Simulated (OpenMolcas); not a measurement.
# r2SCAN/ANO-XS-VDZP (DKH2) run of C2H5Cl (chloroethane)

What is the vertical singlet–triplet gap of C2H5Cl (chloroethane) at r2SCAN/ANO-XS-VDZP (DKH2)? 

The results are computed with OpenMolcas 26.06.

**What was measured.**

From NIST CCCBDB, for the gas: dipole moment 2.05 D.

How close the calculation comes is told below.

## Step 1: The molecule

C2H5Cl has 8 atoms, charge 0, and is taken as a singlet. SMILES: `CCCl`. Geometry: relaxed at PBE0-D4/def2-TZVP.

Bond lengths: C1–C2 1.507 Å, C2–Cl3 1.788 Å, C1–H4 1.094 Å, C1–H5 1.091 Å, C1–H6 1.091 Å, C2–H7 1.089 Å, C2–H8 1.089 Å. Some angles: C1–C2–Cl3 111.4°, C1–C2–H7 111.9°, C1–C2–H8 111.9°, Cl3–C2–H7 106.3°, Cl3–C2–H8 106.3°, C2–C1–H4 109.6°, C2–C1–H5 111.0°, C2–C1–H6 111.0°, H7–C2–H8 108.7°, H4–C1–H5 108.4°.

## Step 2: The energy at r2SCAN/ANO-XS-VDZP (DKH2)

The input, job.inp:

```
&GATEWAY
 Coord
 8
 bohr
 C     -0.83716757     1.10700156    -0.58766703
 C      0.52354862    -1.17002393     0.44811076
 Cl     3.52775963    -0.32968162     1.74512428
 H     -2.66320992     0.52832963    -1.36470352
 H      0.25520751     2.00112548    -2.09026386
 H     -1.17274514     2.50394381     0.89098697
 H      0.89765770    -2.57195505    -1.01240187
 H     -0.53105084    -2.06872098     1.97083317
 Basis=ANO-XS-VDZP
 Group=NoSym

&SEWARD
 Relativistic=R02E00
 GridInput
 Grid=Coarse
 End of Grid

&SCF
 KSDFT=2
 1.0 MGGA_X_R2SCAN
 1.0 MGGA_C_R2SCAN
 PrOrbitals=1 1
```

The run is started by

```
$ export MOLCAS_MEM=1860
$ pymolcas job.inp > job.log
```

Log:

```text
--- Start Module: gateway ---
[...]
--- Stop Module: gateway /rc=_RC_ALL_IS_WELL_ ---
--- Start Module: seward ---
[...]
      Basis functions           71
--- Stop Module: seward /rc=_RC_ALL_IS_WELL_ ---
[...]
--- Start Module: scf ---
[...]
       Convergence after  11 Iterations
[...]
::    Total KS-DFT energy                            -540.7721152434
[...]
      Total spin, S                                     0.0000000000
[...]
      Total electronic charge=   34.000000
      Total            charge=   -0.000000
[...]
      Dipole Moment (debye):
      Origin of the operator (angstrom)=    0.9620   -0.0983    0.4773
                   X= -1.8848E+00               Y= -3.4964E-01               Z= -8.4366E-01           Total=  2.0944E+00
      Quadrupole Moment (debye*angstrom):
[...]
--- Stop Module: scf /rc=_RC_ALL_IS_WELL_ ---
[...]
```

Wall time 4.8 s (1 thread of Arm Neoverse V1, shared host); peak memory 0.42 GiB.

## Step 3: The triplet, same level

The input, job.inp:

```
* C2H5Cl Kohn-Sham DFT
&GATEWAY
Coord
8
bohr
C     -0.83716757     1.10700156    -0.58766703
C      0.52354862    -1.17002393     0.44811076
Cl     3.52775963    -0.32968162     1.74512428
H     -2.66320992     0.52832963    -1.36470352
H      0.25520751     2.00112548    -2.09026386
H     -1.17274514     2.50394381     0.89098697
H      0.89765770    -2.57195505    -1.01240187
H     -0.53105084    -2.06872098     1.97083317
Basis=ANO-XS-VDZP
Group=NoSym
&SEWARD
Relativistic=R02E00
GridInput
Grid=Coarse
End of Grid
&SCF
UHF
Spin=3
KSDFT=2
1.0 MGGA_X_R2SCAN
1.0 MGGA_C_R2SCAN
PrOrbitals=1 1
```

The run is started by

```
$ export MOLCAS_MEM=1860
$ pymolcas job.inp > job.log
```

Log:

```text
--- Start Module: gateway ---
[...]
--- Stop Module: gateway /rc=_RC_ALL_IS_WELL_ ---
--- Start Module: seward ---
[...]
      Basis functions           71
--- Stop Module: seward /rc=_RC_ALL_IS_WELL_ ---
[...]
--- Start Module: scf ---
[...]
       Convergence after  19 Iterations
[...]
::    Total KS-DFT energy                            -540.5125908121
[...]
      Total spin, S                                     1.0017043406
[...]
      Total electronic charge=   34.000000
      Total            charge=   -0.000000
[...]
      Dipole Moment (debye):
      Origin of the operator (angstrom)=    0.9620   -0.0983    0.4773
                   X= -3.8637E-01               Y= -2.2938E-01               Z= -1.4633E-01           Total=  4.7255E-01
      Quadrupole Moment (debye*angstrom):
[...]
--- Stop Module: scf /rc=_RC_ALL_IS_WELL_ ---
[...]
```

It took 7.8 s on 1 thread of Arm Neoverse V1, shared host; peak memory 0.42 GiB.

## Step 4: Results

Level: r2SCAN/ANO-XS-VDZP (DKH2).

```
                                        quantity          value
                           singlet: total energy  -540.77212 Eh
                          singlet: dipole moment         2.09 D
                            singlet: HOMO energy       -6.98 eV
                            singlet: LUMO energy        0.70 eV
                          singlet: HOMO–LUMO gap        7.68 eV
                           triplet: total energy  -540.51259 Eh
                          triplet: dipole moment         0.47 D
     triplet: HOMO energy (highest over α and β)       -0.31 eV
                                   triplet: ⟨S²⟩          2.005
vertical energy of the triplet above the singlet       7.062 eV
```

This program's gradients are faulty for this kind of reference, so any forces in the log (triplet) can't be trusted; the energy can. At this shape the triplet lies 7.06 eV (681 kJ/mol) above the singlet. Mulliken charges (singlet) run from -0.47 on C1 to +0.21 on H7; they depend strongly on the basis. At r2SCAN/ANO-XS-VDZP: Experiment gives 2.05 D for the dipole moment (NIST CCCBDB), so the computed value is 0.04 D (2.2 %) too high.
